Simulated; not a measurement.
We consider rock-salt ScN, described by PBE0 (plane waves, PAW).

Numerical settings: plane-wave cutoff 460 eV, 10×10×10 k mesh, Fermi–Dirac smearing 0.01 eV, scalar-relativistic PAW data made under PBE.

Response to compression and expansion:

| V (Å³/atom) | P (GPa) | direct gap at Γ (eV) | smallest gap on the k mesh (eV) |
|---|---|---|---|
| 10.741 | 12.33 | 4.534 | 1.437 |
| 11.024 | 5.75 | 4.495 | 1.497 |
| 11.188 | 2.30 | 4.472 | 1.529 |
| 11.589 | -5.14 | 4.414 | 1.600 |
| 11.872 | -9.64 | 4.371 | 1.643 |

The fundamental gap (1.55 eV at the equilibrium volume, on the SCF mesh) lies elsewhere than Γ–Γ.

Measured, for comparison: band gap 0.9 ± 0.1 eV (temperature not stated, not corrected to a static lattice, indirect Γ-X, sources range from 0.90 to 1.30; as tabulated in Qteish et al. (2006), arXiv:cond-mat/0611435).
